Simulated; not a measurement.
# Property card for Pd

Pd:
```cif
data_Pd4
_chemical_formula_sum 'Pd4'
_space_group_name_H-M_alt 'Fm-3m'
_space_group_IT_number 225
_space_group_name_Hall '-F 4 2 3'
_cell_length_a 3.83870
_cell_length_b 3.83870
_cell_length_c 3.83870
_cell_angle_alpha 90.000
_cell_angle_beta 90.000
_cell_angle_gamma 90.000
loop_
_atom_site_label
_atom_site_type_symbol
_atom_site_symmetry_multiplicity
_atom_site_Wyckoff_symbol
_atom_site_fract_x
_atom_site_fract_y
_atom_site_fract_z
_atom_site_occupancy
Pd1 Pd 4 a 0.00000 0.00000 0.00000 1
```
(The calculation used a cell of 1 atom; values per cell refer to that cell.)

Space group Fm-3m (No. 225), fcc (Cu type); conventional cell a = b = c = 3.839 Å, α = β = γ = 90.00°.

Method: LDA in a plane-wave PAW code. Structure relaxed to zero pressure with the same functional. Other levels are named where they apply.

Cell and energy:

| Property | Result |
|---|---|
| Volume per atom | 14.14 Å³ |
| Density | 12.50 g/cm³ |

Electronic structure:

| Property | Value |
|---|---|
| Electronic character | metallic (no gap) |
| Density of states at the Fermi level | 2.4 states/eV per atom (mean over ±0.08 eV) |

Measured values beside these (the calculation is for a static lattice, so differences also hold thermal and zero-point effects unless the basis says static lattice):

```tsv
quantity	measured	LDA	basis and source
a (Å)	3.876	3.839	static lattice; 0 K; static lattice: zero-point anharmonic expansion removed; as given in Daniel Mejia-Rodriguez, S. B. Trickey, Physical review. B. (2018), arXiv:1807.09216
```

The cell was relaxed with LDA under the symmetry of its start. The run is not spin-polarised. Spin–orbit coupling is left out wherever it is not named.

Potentials: the earlier of the program's two PAW sets. The files were generated under PBE; for other functionals the program regenerates the frozen cores, and for LDA and PBEsol the local potential too.
